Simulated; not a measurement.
# CH₃B (triplet): wave-function methods side by side, def2-QZVPP

Aim: climb from Hartree-Fock through coupled cluster for CH₃B (triplet) at one geometry and basis, and see what each rung misses.

Method: def2-QZVPP, core rule «outside noble gas», up to 2 orbitals frozen; program: unnamed code, Gaussian basis.

To be run: UHF; ROHF; CCSD(T) on UHF.

2 further runs of the same task are left out: 2 set aside as unsound or not needed.

## (1) What is computed

The geometry is a PBE0/def2-TZVP stationary point (not a proven minimum).

5 atoms, charge 0, spin multiplicity 3.

Atoms are counted from 1 here; the program's logs count them from 0.

Bond lengths: B1–C2 1.496 Å, B1–H3 1.202 Å, B1–H4 1.196 Å, C2–H5 1.082 Å. Angles: C2–B1–H3 119.8°, C2–B1–H4 120.9°, H3–B1–H4 119.3°, B1–C2–H5 144.8°.

Geometry (Å):

```xyz
5
CH3B
B     0.00000    0.05036    0.73978
C     0.00000   -0.10148   -0.74899
H     0.00000    1.14890    1.22740
H     0.00000   -0.90868    1.45515
H     0.00000    0.42891   -1.69234
```

In the tables R marks a restricted open-shell determinant and U an unrestricted one; energies count from the table's Hartree-Fock row.

## (2) UHF

Input file in.yaml:

```yaml
crystal:
  periodic: [false, false, false]
  atoms:
    - {symbol: B, position_ang: [0.000000, 0.050359, 0.739783]}
    - {symbol: C, position_ang: [0.000000, -0.101482, -0.748988]}
    - {symbol: H, position_ang: [0.000000, 1.148901, 1.227395]}
    - {symbol: H, position_ang: [0.000000, -0.908685, 1.455152]}
    - {symbol: H, position_ang: [0.000000, 0.428910, -1.692336]}
basis:
  gaussian: {orbitals: "def2-QZVPP.json"}
magnetization: {spin_polarized: true, initial_magnetization: 2}
hamiltonian: {xc: hf}
output: {orbitals: {seedname: orbitals}}
```

Run with:

```console
$ dft run in.yaml --threads 1 --pin off --events-out ev --progress --plain --max-ram 2393MiB
```

Log:

```text
Functional definition: HF
  name "HF"
  cite "Fock, Z. Phys. 61, 126 (1930) doi:10.1007/BF01340294"
  parent pbe
  exchange = exact_x
  correlation = 0
665 factors; their error is unknown
mean field evaluation 1: about -1745.8625 eV, gradient 1.3e1 eV
mean field evaluation 2: about -1747.1798 eV, gradient 4.2e0 eV
mean field evaluation 4: about -1747.4667 eV, gradient 7.7e-1 eV
mean field evaluation 8: about -1747.4882 eV, gradient 4.4e-4 eV
mean field -1747.48823013 eV, -64.2190079670 hartree, gradient 1.5e-5 eV, S^2 2.016224; 0 other end points of the search recorded, 0 dependent functions left out
reference -1747.48823013 eV, -64.2190079670 hartree; 8, 6 occupied and 196, 198 virtual orbitals, 665 factors
Total energy: -1747.48823013 eV, -64.2190079670 hartree
```

It took 2.2 s on 1 thread of Arm Neoverse V2, shared host; peak memory 0.27 GiB.

From the report: ⟨S²⟩ of the determinant 2.016 (pure triplet: 2.00).

## (3) ROHF

in.yaml, as its differences from that of step 2:

```diff
@@ -10,3 +10,3 @@
   gaussian: {orbitals: "def2-QZVPP.json"}
-magnetization: {spin_polarized: true, initial_magnetization: 2}
+magnetization: {spin_polarized: false, initial_magnetization: 2}
 hamiltonian: {xc: hf}
```

The command is unchanged.

Log:

```text
Functional definition: HF
  name "HF"
  cite "Fock, Z. Phys. 61, 126 (1930) doi:10.1007/BF01340294"
  parent pbe
  exchange = exact_x
  correlation = 0
665 factors; their error is unknown
mean field evaluation 1: about -1745.7353 eV, gradient 1.6e1 eV
mean field evaluation 2: about -1747.1156 eV, gradient 4.7e0 eV
mean field evaluation 4: about -1747.3166 eV, gradient 5.6e-1 eV
mean field evaluation 8: about -1747.3271 eV, gradient 3.2e-4 eV
mean field -1747.32711457 eV, -64.2130870797 hartree, gradient 1.4e-5 eV, S^2 2.000000; 0 other end points of the search recorded, 0 dependent functions left out
reference -1747.32711457 eV, -64.2130870797 hartree; 8, 6 occupied and 196, 198 virtual orbitals, 665 factors
Total energy: -1747.32711457 eV, -64.2130870797 hartree
```

It took 2.1 s on 1 thread of Arm Neoverse V2, shared host; peak memory 0.26 GiB.

## (4) CCSD(T) on UHF

in.yaml, as its differences from that of step 3:

```diff
@@ -10,4 +10,3 @@
   gaussian: {orbitals: "def2-QZVPP.json"}
-magnetization: {spin_polarized: false, initial_magnetization: 2}
-hamiltonian: {xc: hf}
-output: {orbitals: {seedname: orbitals}}
+magnetization: {spin_polarized: true, initial_magnetization: 2}
+correlation: {method: ccsd_t, electrons: outside_noble_gas}
```

Run with:

```console
$ dft run in.yaml --threads 4 --pin off --events-out ev --progress --plain --max-ram 9574MiB
```

Log, shortened:

```text
Functional definition: HF
  name "HF"
  cite "Fock, Z. Phys. 61, 126 (1930) doi:10.1007/BF01340294"
  parent pbe
[...]
1209 factors; integrals over basis functions are off by at most 7.9e-4 eV
[...]
mean field -1747.48824160 eV, -64.2190083887 hartree, gradient 2.3e-6 eV, S^2 2.016224; 0 other end points of the search recorded, 0 dependent functions left out
2 core orbitals not correlated: weight in the atoms' cores, before any rotation towards them, 1.000 or more for the frozen orbitals, at most 0.000 for the correlated occupied ones
reference -1747.48824160 eV, -64.2190083887 hartree; 6, 4 occupied and 196, 198 virtual orbitals, 1209 factors
second order -6.07856119 eV of doubles, -0.00000000 eV of singles
cycle   1  -6.63362064 eV  change   -5.6e-1 eV  update   5.7e-2
[...]
cycle  10  -6.89253932 eV  change   -2.5e-7 eV  update   1.1e-5
perturbative correction -0.22429321 eV, -0.0082426233 hartree
Total energy: -1754.60507413 eV, -64.4805471602 hartree
```

Run time: 22 s. Hardware: 4 threads of Arm Neoverse V2, shared host; peak memory 4.1 GiB.

From the report: ⟨S²⟩ of the determinant 2.016 (pure triplet: 2.00); correlation -7.1168 eV; T1 0.018; largest double amplitude 0.02.

## (5) The ladder

No level here is safe as a reference; UCCSD(T) serves as a yardstick only. Rows without a time come out of other runs: HF, MP2 and CCSD of CCSD(T), CCSDT of CCSDT(Q).

Differences are taken before rounding.

```csv
method,energy from the lowest RHF (kcal/mol),from UCCSD(T) (kcal/mol),time
RHF,0.00,+167.83,
UHF,-3.72,+164.12,
UMP2,-143.89,+23.94,
UCCSD,-162.66,+5.17,
UCCSD(T),-167.83,0,22 s
```

## (6) Results

| quantity | value |
| --- | --- |
| UCCSD(T) below the RHF energy | -7.2780 eV |
| UMP2 from UCCSD(T) | +23.94 kcal/mol |
